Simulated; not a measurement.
## V, first-principles data

V:
Space group Im-3m (No. 229); a = b = c = 2.9758 Å, α = β = γ = 90.00°

```
atom  site  symmetry       x       y       z
----  ----  --------  ------  ------  ------
V       2a      m-3m  0.0000  0.0000  0.0000
```
(The calculation used a cell of 1 atom; values per cell refer to that cell.)

Space group Im-3m (No. 229), bcc (W type); conventional cell a = b = c = 2.976 Å, α = β = γ = 90.00°.

Method: r²SCAN+D4 in a plane-wave PAW code. The cell and atoms are relaxed at this level. Other levels are named where they apply.

**Cell and energy**

```json
{
 "volume_per_atom": "13.18 Å³",
 "density": "6.42 g/cm³"
}
```

**Electronic structure**

```json
{
  "electronic_character": "metallic (no gap)",
  "Density of states at the Fermi level": "1.7 states/eV per atom (mean over ±0.08 eV)"
}
```

**Magnetism**

```json
{
 "magnetic_order": "non-magnetic (starting moments vanished)"
}
```

Measured values beside these (the calculation is for a static lattice, so differences also hold thermal and zero-point effects unless the basis says static lattice):

| quantity | measured | r²SCAN+D4 | basis and source |
|---|---|---|---|
| a (Å) | 3.021 | 2.976 | static lattice; 0 K; static lattice: zero-point anharmonic expansion removed; as given in Daniel Mejia-Rodriguez, S. B. Trickey, Physical review. B. (2018), arXiv:1807.09216 |

The r²SCAN+D4 relaxation kept the symmetry of its start. The workflow began spin-polarised and lost its moments. The pairwise dispersion correction was not fitted to metals.

Potentials: the later of the program's two PAW sets.
